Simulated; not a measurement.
# 1T (CdI2-type) HfSe2: properties by level of theory

Reference values: lattice constant a 3.748 Å (measured, temperature not stated, not corrected to a static lattice; as tabulated in Björkman (2014), arXiv:1406.2436); lattice parameter c 6.153 Å (measured, temperature not stated, zero-point anharmonic expansion removed (computed with revB86b-DF2); no thermal correction; as tabulated in Björkman (2014), arXiv:1406.2436); band gap 1.1 eV (measured, temperature not stated, not corrected to a static lattice; as tabulated in Das et al. (2018), arXiv:1807.05623).

```
level (code)         lattice constant a (Å)  lattice parameter c (Å)  bulk modulus (GPa)  band gap (eV)
-------------------  ----------------------  -----------------------  ------------------  -------------
PBE                          3.773                    7.023                   …           0.56
r²SCAN                       3.773                    6.459                15.0           0.77
r²SCAN+SOC                   3.770                    6.461                15.0              …
```

Q: Complete the blanks.

A: 
- PBE, bulk modulus (GPa): 2.69
- r²SCAN+SOC, band gap (eV): 0.62

Differences from the reference values (errors of the level alone only where the reference is corrected to a static lattice):

```json
[
 {"level": "PBE", "lattice constant a (%)": "+0.67", "lattice parameter c (%)": "+14.1"},
 {"level": "r²SCAN", "lattice constant a (%)": "+0.67", "lattice parameter c (%)": "+4.97"},
 {"level": "r²SCAN+SOC", "lattice constant a (%)": "+0.59", "lattice parameter c (%)": "+5.01"}
]
```

Nearest: lattice constant a, not ranked (reference at room or unstated temperature); lattice parameter c, not ranked (reference at room or unstated temperature).

Computed values are for a static lattice. Spin–orbit coupling is included only where a level's name says +SOC; with heavier elements it mostly lowers gaps and can invert bands.  PBE: for a layered or molecular solid the relaxed cell lies over 5 % above the published volume, where the minimum can be shallow. PBE: the cell comes from a level without a dispersion term, which matters for the spacing of layers, chains or molecules. Band gaps are at the measured cell (atoms relaxed with PBEsol) for r²SCAN and r²SCAN+SOC, and at the level's own equilibrium cell for PBE. Lattice parameters and bulk moduli come from each level's own relaxed cells. Cutoffs differ between the levels. The program's density-functional and Hartree–Fock values are scalar-relativistic unless marked +SOC, with PAW data made under PBE.

Caveats: for a layered or molecular solid the relaxed cell lies over 5 % above the published volume, where the minimum can be shallow (PBE, r²SCAN, r²SCAN+SOC); the cell comes from a level without a dispersion term, which matters for the spacing of layers, chains or molecules (PBE, r²SCAN, r²SCAN+SOC). The program's density-functional and Hartree–Fock values are scalar-relativistic unless marked +SOC, with PAW data made under PBE.

Differences are worked out from the printed values.
